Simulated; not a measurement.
# AlSi (doublet): wave-function methods side by side at distance Si1–Al2 = 5.298 Å, cc-pVDZ

How much of the correlation energy of AlSi (doublet) does each wave-function method recover here?

Method: cc-pVDZ, core rule «outside noble gas», up to 10 orbitals frozen; program: unnamed code, Gaussian basis.

To be run: UHF; CCSD(T) on ROHF; CCSD(T) on UHF; BCCD(T) on ROHF; CISD; CCSDT(Q) on UHF; CASSCF and MRCISD+Q, 3 electrons in 3 orbitals; CASSCF and NEVPT2, 3 electrons in 3 orbitals; CASSCF and MRCISD+Q, 7 electrons in 8 orbitals; CASSCF and MRCISD+Q(relaxed), 7 electrons in 8 orbitals; CASSCF and NEVPT2, 7 electrons in 8 orbitals; Full CI; Full CI in the symmetry of the determinant.

30 further runs of the same task are left out: 6 for a known fault of the program, 17 that didn't finish, 7 set aside as unsound or not needed.

## 1. The system

The geometry derives from a PBE0/def2-TZVP stationary point (not a proven minimum). One bond is set to the value named and the two fragments are kept rigid.

2 atoms, charge 0, spin multiplicity 2.

Atoms are counted from 1 here; the program's logs count them from 0.

No contacts short enough for the rule that draws bonds.

Coordinates:

```
Si    0.0000    0.0000    0.0000
Al    0.0000    0.0000    5.2980
```

In the tables R marks a restricted open-shell determinant and U an unrestricted one; 'pair' is the active space of 3 electrons in 3 orbitals; 'valence' is the active space of 7 electrons in 8 orbitals; energies count from the table's Hartree-Fock row.

## 2. UHF

in.yaml

```yaml
crystal:
  periodic: [false, false, false]
  atoms:
    - {symbol: Si, position_ang: [0.000000, 0.000000, 0.000000]}
    - {symbol: Al, position_ang: [0.000000, 0.000000, 5.298000]}
basis:
  gaussian: {orbitals: cc-pVDZ}
magnetization: {spin_polarized: true, initial_magnetization: 1}
hamiltonian: {xc: hf}
output: {orbitals: {seedname: orbitals}}
```

On the command line:

```
> dft run in.yaml --threads 1 --pin off --events-out ev --progress --plain --max-ram 2393MiB
```

Standard output:

```text
Functional definition: HF
  name "HF"
  cite "Fock, Z. Phys. 61, 126 (1930) doi:10.1007/BF01340294"
  parent pbe
  exchange = exact_x
  correlation = 0
367 factors; integrals over basis functions are off by at most 2.3e-4 eV
mean field evaluation 1: about -14437.7654 eV, gradient 6.7e0 eV
mean field evaluation 2: about -14437.7690 eV, gradient 6.7e0 eV
mean field evaluation 4: about -14439.7521 eV, gradient 3.1e0 eV
mean field evaluation 8: about -14439.4789 eV, gradient 4.3e-1 eV
mean field evaluation 16: about -14441.7173 eV, gradient 1.2e-5 eV
mean field evaluation 32: about -14441.7419 eV, gradient 2.9e-1 eV
mean field evaluation 64: about -14441.7636 eV, gradient 2.3e-6 eV
mean field evaluation 96: about -14441.7394 eV, gradient 2.3e-3 eV
mean field evaluation 128: about -14441.7465 eV, gradient 6.9e-1 eV
mean field evaluation 160: about -14441.7307 eV, gradient 6.5e-2 eV
mean field evaluation 192: about -14436.3120 eV, gradient 7.3e0 eV
mean field evaluation 224: about -14441.7319 eV, gradient 4.8e-2 eV
mean field evaluation 256: about -14441.3567 eV, gradient 2.0e-1 eV
mean field evaluation 288: about -14441.7395 eV, gradient 4.6e-2 eV
mean field evaluation 320: about -14440.5216 eV, gradient 6.3e0 eV
mean field evaluation 352: about -14441.2320 eV, gradient 2.6e0 eV
mean field evaluation 384: about -14441.4142 eV, gradient 3.4e-1 eV
mean field evaluation 416: about -14441.7606 eV, gradient 1.6e-2 eV
mean field evaluation 448: about -14439.4731 eV, gradient 4.2e-3 eV
mean field -14441.76358769 eV, -530.7250228686 hartree, gradient 6.1e-7 eV, S^2 1.775790; 11 other end points of the search recorded, 0 dependent functions left out
reference -14441.76358769 eV, -530.7250228686 hartree; 14, 13 occupied and 22, 23 virtual orbitals, 367 factors
Total energy: -14441.76358769 eV, -530.7250228686 hartree
```

Run time: 3.4 s. Hardware: 1 thread of Arm Neoverse N1, shared host.

From the report: ⟨S²⟩ of the determinant 1.776 (pure doublet: 0.75). The determinant is far from a pure spin state, so its energy mixes those of several spin states (harmless only where they are near-degenerate, as at dissociation).

## 3. CCSD(T) on ROHF

in.yaml

```yaml
crystal:
  periodic: [false, false, false]
  atoms:
    - {symbol: Si, position_ang: [0.000000, 0.000000, 0.000000]}
    - {symbol: Al, position_ang: [0.000000, 0.000000, 5.298000]}
basis:
  gaussian: {orbitals: cc-pVDZ}
magnetization: {spin_polarized: false, initial_magnetization: 1}
correlation: {method: ccsd_t, electrons: outside_noble_gas}
output: {forces: true}
```

Same command.

Standard output (excerpt; [...] marks lines left out):

```text
Functional definition: HF
  name "HF"
  cite "Fock, Z. Phys. 61, 126 (1930) doi:10.1007/BF01340294"
  parent pbe
[...]
367 factors; integrals over basis functions are off by at most 2.3e-4 eV
[...]
mean field -14439.96801934 eV, -530.6590369489 hartree, gradient 1.1e-6 eV, S^2 0.750000; 26 other end points of the search recorded, 0 dependent functions left out
[...]
determinant -14439.96801934 eV, -530.6590369489 hartree, with singles and doubles -14443.65189408 eV, -530.7944168485 hartree
determinant -14439.96255493 eV, -530.6588361355 hartree, with singles and doubles -14443.64920565 eV, -530.7943180507 hartree
determinant -14439.90924223 eV, -530.6568769298 hartree, with singles and doubles -14443.60852318 eV, -530.7928229972 hartree
determinant -14439.89076283 eV, -530.6561978246 hartree, with singles and doubles -14443.59390467 eV, -530.7922857770 hartree
[...]
unrestricted determinant -14441.76358769 eV, -530.7250228686 hartree, S^2 1.7758
10 core orbitals not correlated: weight in the atoms' cores, before any rotation towards them, 1.000 or more for the frozen orbitals, at most 0.000 for the correlated occupied ones
reference -14439.37842237 eV, -530.6373696598 hartree; 4, 3 occupied and 22, 23 virtual orbitals, 367 factors
second order -3.23035744 eV of doubles, -0.06774384 eV of singles
cycle   1  -3.52993525 eV  change   -9.9e-1 eV  update   1.5e-1
[...]
cycle  46  -5.33443374 eV  change    8.9e-8 eV  update   1.1e-7
perturbative correction -0.17285085 eV, -0.0063521516 hartree
WARN: the results are in doubt because among natural orbitals the method converges to other amplitudes
[...]
Total energy: -14444.88570695 eV, -530.8397586354 hartree
Atom 0 at     0.000000     0.000000     0.000000 Å, force    -0.000000    -0.000000    -0.038592 eV/Å
Atom 1 at     0.000000     0.000000     5.298000 Å, force     0.000000    -0.000000     0.038592 eV/Å
Dipole moment:    -0.000000    -0.000000     0.036931 e Å
In doubt: among natural orbitals the method converges to other amplitudes
```

It took 18 s on 1 thread of Arm Neoverse N1, shared host.

From the report: correlation -5.5073 eV; T1 0.330; largest double amplitude 0.14. Mind the lines of doubt at the end of the log.

## 4. CCSD(T) on UHF

Edit in.yaml of step 3 so:

```diff
@@ -7,3 +7,3 @@
   gaussian: {orbitals: cc-pVDZ}
-magnetization: {spin_polarized: false, initial_magnetization: 1}
+magnetization: {spin_polarized: true, initial_magnetization: 1}
 correlation: {method: ccsd_t, electrons: outside_noble_gas}
```

Same command.

Standard output (excerpt; [...] marks lines left out):

```text
Functional definition: HF
  name "HF"
  cite "Fock, Z. Phys. 61, 126 (1930) doi:10.1007/BF01340294"
  parent pbe
[...]
367 factors; integrals over basis functions are off by at most 2.3e-4 eV
[...]
mean field -14441.76358769 eV, -530.7250228686 hartree, gradient 9.1e-9 eV, S^2 1.775790; 44 other end points of the search recorded, 0 dependent functions left out
determinant -14441.76358769 eV, -530.7250228686 hartree, with singles and doubles -14444.79093727 eV, -530.8362759137 hartree
determinant -14441.73944081 eV, -530.7241354871 hartree, with singles and doubles -14444.76750940 eV, -530.8354149555 hartree
determinant -14441.73160992 eV, -530.7238477075 hartree, with singles and doubles -14444.76069455 eV, -530.8351645142 hartree
determinant -14441.71732913 eV, -530.7233228979 hartree, with singles and doubles -14444.75337697 eV, -530.8348955980 hartree
[...]
10 core orbitals not correlated: weight in the atoms' cores, before any rotation towards them, 1.000 or more for the frozen orbitals, at most 0.000 for the correlated occupied ones
reference -14441.76358769 eV, -530.7250228686 hartree; 4, 3 occupied and 22, 23 virtual orbitals, 367 factors
second order -2.06286816 eV of doubles, -0.00000000 eV of singles
cycle   1  -3.02692326 eV  change    8.7e-7 eV  update   2.7e-6
[...]
cycle   3  -3.02692263 eV  change   -4.0e-9 eV  update   6.0e-9
perturbative correction -0.04738948 eV, -0.0017415311 hartree
WARN: the results are in doubt because among natural orbitals the method converges to other amplitudes
[...]
Total energy: -14444.83789979 eV, -530.8380017546 hartree
Atom 0 at     0.000000     0.000000     0.000000 Å, force    -0.000000    -0.000000     0.050863 eV/Å
Atom 1 at     0.000000     0.000000     5.298000 Å, force    -0.000000    -0.000000    -0.050863 eV/Å
Dipole moment:     0.000000    -0.000000     0.083796 e Å
In doubt: among natural orbitals the method converges to other amplitudes
```

Wall time 25 s (1 thread of Arm Neoverse N1, shared host).

From the report: ⟨S²⟩ of the determinant 1.776 (pure doublet: 0.75); correlation -3.0743 eV; T1 0.012; largest double amplitude 0.11. The determinant is far from a pure spin state, so its energy mixes those of several spin states (harmless only where they are near-degenerate, as at dissociation). The program marks this result as in doubt; its last lines say why.

## 5. BCCD(T) on ROHF

in.yaml

```yaml
crystal:
  periodic: [false, false, false]
  atoms:
    - {symbol: Si, position_ang: [0.000000, 0.000000, 0.000000]}
    - {symbol: Al, position_ang: [0.000000, 0.000000, 5.298000]}
basis:
  gaussian: {orbitals: cc-pVDZ}
magnetization: {spin_polarized: false, initial_magnetization: 1}
correlation: {method: bccd_t, electrons: outside_noble_gas}
```

Launched as before.

Standard output (excerpt; [...] marks lines left out):

```text
Functional definition: HF
  name "HF"
  cite "Fock, Z. Phys. 61, 126 (1930) doi:10.1007/BF01340294"
  parent pbe
[...]
367 factors; integrals over basis functions are off by at most 2.3e-4 eV
[...]
mean field -14439.96801934 eV, -530.6590369489 hartree, gradient 1.1e-6 eV, S^2 0.750000; 26 other end points of the search recorded, 0 dependent functions left out
[...]
determinant -14439.96801934 eV, -530.6590369489 hartree, with singles and doubles -14443.65189408 eV, -530.7944168485 hartree
determinant -14439.96255493 eV, -530.6588361355 hartree, with singles and doubles -14443.64920565 eV, -530.7943180507 hartree
determinant -14439.90924223 eV, -530.6568769298 hartree, with singles and doubles -14443.60852318 eV, -530.7928229972 hartree
determinant -14439.89076283 eV, -530.6561978246 hartree, with singles and doubles -14443.59390467 eV, -530.7922857770 hartree
[...]
determinant -14439.37842237 eV, -530.6373696598 hartree, with singles and doubles -14444.71286348 eV, -530.8334067549 hartree
determinant -14439.37842237 eV, -530.6373696598 hartree, with singles and doubles -14444.71286110 eV, -530.8334066673 hartree
[...]
unrestricted determinant -14441.76358769 eV, -530.7250228686 hartree, S^2 1.7758
10 core orbitals not correlated: weight in the atoms' cores, before any rotation towards them, 1.000 or more for the frozen orbitals, at most 0.000 for the correlated occupied ones
reference -14439.37842237 eV, -530.6373696598 hartree; 4, 3 occupied and 22, 23 virtual orbitals, 367 factors
second order -3.23035744 eV of doubles, -0.06774384 eV of singles
cycle   1  -5.80310412 eV  change   -4.7e-1 eV  update   1.2e-1
[...]
cycle  21  -5.37026296 eV  change   -2.6e-7 eV  update   1.7e-6
perturbative correction -0.05048524 eV, -0.0018552983 hartree
WARN: these amplitudes may be one of several solutions (largest doubles amplitude 0.11, level shift 3.34 eV)
Total energy: -14444.79917057 eV, -530.8365784819 hartree
```

Run time: 17 s. Hardware: 1 thread of Arm Neoverse N1, shared host.

From the report: correlation -5.4207 eV; largest double amplitude 0.11. The report flags that the cluster equations may have other roots.

## 6. CISD

Edit in.yaml of step 5 so:

```diff
@@ -8,2 +8,2 @@
 magnetization: {spin_polarized: false, initial_magnetization: 1}
-correlation: {method: bccd_t, electrons: outside_noble_gas}
+correlation: {active_space: {ras: {orbitals: [3, 1, 22], electrons: 7, max_holes: 2, max_particles: 2}, fixed_orbitals: true}}
```

The command is unchanged.

Standard output (excerpt; [...] marks lines left out):

```text
Functional definition: HF
  name "HF"
  cite "Fock, Z. Phys. 61, 126 (1930) doi:10.1007/BF01340294"
  parent pbe
[...]
367 factors; integrals over basis functions are off by at most 2.3e-4 eV
[...]
mean field -14439.96801934 eV, -530.6590369489 hartree, gradient 1.1e-6 eV, S^2 0.750000; 20 other end points of the search recorded, 0 dependent functions left out
reference -14439.96801934 eV, -530.6590369489 hartree; 14, 13 occupied and 22, 23 virtual orbitals, 367 factors
state -14443.23891461 eV, -530.7792401329 hartree
Total energy: -14443.23891461 eV, -530.7792401329 hartree
```

It took 3.1 s on 1 thread of Arm Neoverse N1, shared host.

From the report: 3,342 determinants.

## 7. CCSDT(Q) on UHF

in.yaml

```yaml
crystal:
  periodic: [false, false, false]
  atoms:
    - {symbol: Si, position_ang: [0.000000, 0.000000, 0.000000]}
    - {symbol: Al, position_ang: [0.000000, 0.000000, 5.298000]}
basis:
  gaussian: {orbitals: cc-pVDZ}
magnetization: {spin_polarized: true, initial_magnetization: 1}
correlation: {method: ccsdt_q, electrons: outside_noble_gas}
```

The command is unchanged.

Standard output (excerpt; [...] marks lines left out):

```text
Functional definition: HF
  name "HF"
  cite "Fock, Z. Phys. 61, 126 (1930) doi:10.1007/BF01340294"
  parent pbe
[...]
630 factors; integrals over basis functions are off by at most 1.2e-7 eV
[...]
mean field -14441.76360157 eV, -530.7250233786 hartree, gradient 3.6e-9 eV, S^2 1.775790; 46 other end points of the search recorded, 0 dependent functions left out
determinant -14441.76360157 eV, -530.7250233786 hartree, with singles and doubles -14444.79096575 eV, -530.8362769602 hartree
determinant -14441.73945710 eV, -530.7241360860 hartree, with singles and doubles -14444.76754075 eV, -530.8354161073 hartree
determinant -14441.73162626 eV, -530.7238483076 hartree, with singles and doubles -14444.76072598 eV, -530.8351656691 hartree
determinant -14441.71734346 eV, -530.7233234246 hartree, with singles and doubles -14444.75340491 eV, -530.8348966250 hartree
[...]
determinant -14441.33311445 eV, -530.7092032690 hartree, with singles and doubles -14444.36835919 eV, -530.8207464559 hartree
determinant -14439.47309250 eV, -530.6408487229 hartree, with singles and doubles -14443.87367147 eV, -530.8025670175 hartree
10 core orbitals not correlated: weight in the atoms' cores, before any rotation towards them, 1.000 or more for the frozen orbitals, at most 0.000 for the correlated occupied ones
reference -14441.76360157 eV, -530.7250233786 hartree; 4, 3 occupied and 22, 23 virtual orbitals, 630 factors
second order -2.06288838 eV of doubles, -0.00000000 eV of singles
cycle   1  -2.69029501 eV  change   -6.3e-1 eV  update   8.6e-2
[...]
cycle  29  -3.09825662 eV  change    1.8e-8 eV  update   7.4e-7
perturbative correction -0.00306390 eV, -0.0001125963 hartree
WARN: the results are in doubt because among natural orbitals the method converges to other amplitudes
Total energy: -14444.86492209 eV, -530.8389948057 hartree
In doubt: among natural orbitals the method converges to other amplitudes
```

It took 58 s on 1 thread of Arm Neoverse N1, shared host.

From the report: ⟨S²⟩ of the determinant 1.776 (pure doublet: 0.75); correlation -3.1013 eV; T1 0.012; largest double amplitude 0.11. The determinant is far from a pure spin state, so its energy mixes those of several spin states (harmless only where they are near-degenerate, as at dissociation). The program marks this result as in doubt; its last lines say why.

## 8. CASSCF and MRCISD+Q, 3 electrons in 3 orbitals

in.yaml

```yaml
crystal:
  periodic: [false, false, false]
  atoms:
    - {symbol: Si, position_ang: [0.000000, 0.000000, 0.000000]}
    - {symbol: Al, position_ang: [0.000000, 0.000000, 5.298000]}
basis:
  gaussian: {orbitals: cc-pVDZ}
magnetization: {spin_polarized: false, initial_magnetization: 1}
correlation: {method: fic_mrcisd_q, electrons: outside_noble_gas, active_space: {window: {electrons: 3, orbitals: 3}}}
```

The command is unchanged.

Standard output (excerpt; [...] marks lines left out):

```text
Functional definition: HF
  name "HF"
  cite "Fock, Z. Phys. 61, 126 (1930) doi:10.1007/BF01340294"
  parent pbe
[...]
367 factors; integrals over basis functions are off by at most 2.3e-4 eV
[...]
mean field -14439.96801934 eV, -530.6590369489 hartree, gradient 1.1e-6 eV, S^2 0.750000; 20 other end points of the search recorded, 0 dependent functions left out
reference -14439.96801934 eV, -530.6590369489 hartree; 14, 13 occupied and 22, 23 virtual orbitals, 367 factors
state -14441.56767434 eV, -530.7178231860 hartree
contracted CI cycle   1: correlation 0.00000000 eV, 0.0000000000 hartree, residual 9.16e0 eV
contracted CI cycle   2: correlation -2.92127913 eV, -0.1073550278 hartree, residual 1.38e0 eV
contracted CI cycle   3: correlation -3.00322825 eV, -0.1103666025 hartree, residual 3.48e-1 eV
contracted CI cycle   4: correlation -3.00787399 eV, -0.1105373302 hartree, residual 1.02e-1 eV
contracted CI cycle   5: correlation -3.00822991 eV, -0.1105504103 hartree, residual 2.40e-2 eV
contracted CI cycle   6: correlation -3.00825322 eV, -0.1105512667 hartree, residual 8.16e-3 eV
contracted CI cycle   7: correlation -3.00825725 eV, -0.1105514148 hartree, residual 6.31e-3 eV
contracted CI cycle   8: correlation -3.00826047 eV, -0.1105515333 hartree, residual 4.98e-3 eV
contracted CI cycle   9: correlation -3.00826153 eV, -0.1105515722 hartree, residual 2.15e-3 eV
contracted CI cycle  10: correlation -3.00826171 eV, -0.1105515789 hartree, residual 8.47e-4 eV
contracted CI cycle  11: correlation -3.00826175 eV, -0.1105515801 hartree, residual 4.12e-4 eV
state -14441.56767434 eV, -530.7178231860 hartree; corrected -14444.94427372 eV, -530.8419109244 hartree
Total energy: -14444.94427372 eV, -530.8419109244 hartree
```

It took 6.5 s on 1 thread of Arm Neoverse N1, shared host.

From the report: 3 determinants; active occupations 1.00, 1.00, 1.00.

## 9. CASSCF and NEVPT2, 3 electrons in 3 orbitals

Edit in.yaml of step 8 so:

```diff
@@ -8,2 +8,2 @@
 magnetization: {spin_polarized: false, initial_magnetization: 1}
-correlation: {method: fic_mrcisd_q, electrons: outside_noble_gas, active_space: {window: {electrons: 3, orbitals: 3}}}
+correlation: {method: sc_nevpt2, electrons: outside_noble_gas, active_space: {window: {electrons: 3, orbitals: 3}}}
```

The command is unchanged.

Standard output (excerpt; [...] marks lines left out):

```text
Functional definition: HF
  name "HF"
  cite "Fock, Z. Phys. 61, 126 (1930) doi:10.1007/BF01340294"
  parent pbe
[...]
367 factors; integrals over basis functions are off by at most 2.3e-4 eV
[...]
mean field -14439.96801934 eV, -530.6590369489 hartree, gradient 1.1e-6 eV, S^2 0.750000; 20 other end points of the search recorded, 0 dependent functions left out
reference -14439.96801934 eV, -530.6590369489 hartree; 14, 13 occupied and 22, 23 virtual orbitals, 367 factors
state -14441.56767434 eV, -530.7178231860 hartree
state -14441.56767434 eV, -530.7178231860 hartree; corrected -14443.86264386 eV, -530.8021617601 hartree
Total energy: -14443.86264386 eV, -530.8021617601 hartree
```

Wall time 6 s (1 thread of Arm Neoverse N1, shared host).

From the report: 3 determinants; active occupations 1.00, 1.00, 1.00.

## 10. CASSCF and MRCISD+Q, 7 electrons in 8 orbitals

in.yaml

```yaml
crystal:
  periodic: [false, false, false]
  atoms:
    - {symbol: Si, position_ang: [0.000000, 0.000000, 0.000000]}
    - {symbol: Al, position_ang: [0.000000, 0.000000, 5.298000]}
basis:
  gaussian: {orbitals: cc-pVDZ}
magnetization: {spin_polarized: false, initial_magnetization: 1}
correlation: {method: fic_mrcisd_q, electrons: outside_noble_gas, active_space: {window: {electrons: 7, orbitals: 8}, shells: [{species: Al, l: s, shell: 3}, {species: Al, l: p, shell: 3}, {species: Si, l: s, shell: 3}, {species: Si, l: p, shell: 3}]}}
```

Same command.

Standard output (excerpt; [...] marks lines left out):

```text
Functional definition: HF
  name "HF"
  cite "Fock, Z. Phys. 61, 126 (1930) doi:10.1007/BF01340294"
  parent pbe
[...]
630 factors; integrals over basis functions are off by at most 1.2e-7 eV
[...]
mean field -14439.96806667 eV, -530.6590386883 hartree, gradient 1.2e-6 eV, S^2 0.750000; 20 other end points of the search recorded, 0 dependent functions left out
reference -14439.96806667 eV, -530.6590386883 hartree; 14, 13 occupied and 22, 23 virtual orbitals, 630 factors
state -14442.58439719 eV, -530.7551870614 hartree
contracted CI cycle   1: correlation 0.00000000 eV, 0.0000000000 hartree, residual 7.73e0 eV
contracted CI cycle   2: correlation -2.02450480 eV, -0.0743991791 hartree, residual 1.64e0 eV
contracted CI cycle   3: correlation -2.10490006 eV, -0.0773536504 hartree, residual 2.77e-1 eV
contracted CI cycle   4: correlation -2.10741782 eV, -0.0774461763 hartree, residual 8.28e-2 eV
contracted CI cycle   5: correlation -2.10762546 eV, -0.0774538071 hartree, residual 2.17e-2 eV
contracted CI cycle   6: correlation -2.10764072 eV, -0.0774543677 hartree, residual 4.69e-3 eV
contracted CI cycle   7: correlation -2.10764142 eV, -0.0774543935 hartree, residual 1.32e-3 eV
contracted CI cycle   8: correlation -2.10764147 eV, -0.0774543955 hartree, residual 3.93e-4 eV
state -14442.58439719 eV, -530.7551870614 hartree; corrected -14444.86113300 eV, -530.8388555592 hartree
Total energy: -14444.86113300 eV, -530.8388555592 hartree
Checks for a lower state left out: starts, orbital_swaps
```

Run time: 12 s. Hardware: 1 thread of Arm Neoverse N1, shared host.

From the report: 960 determinants; active occupations 1.96, 1.91, 1.00, 1.00, 1.00, 0.04, 0.04, 0.04.

(Continued in part 2 of 2.)
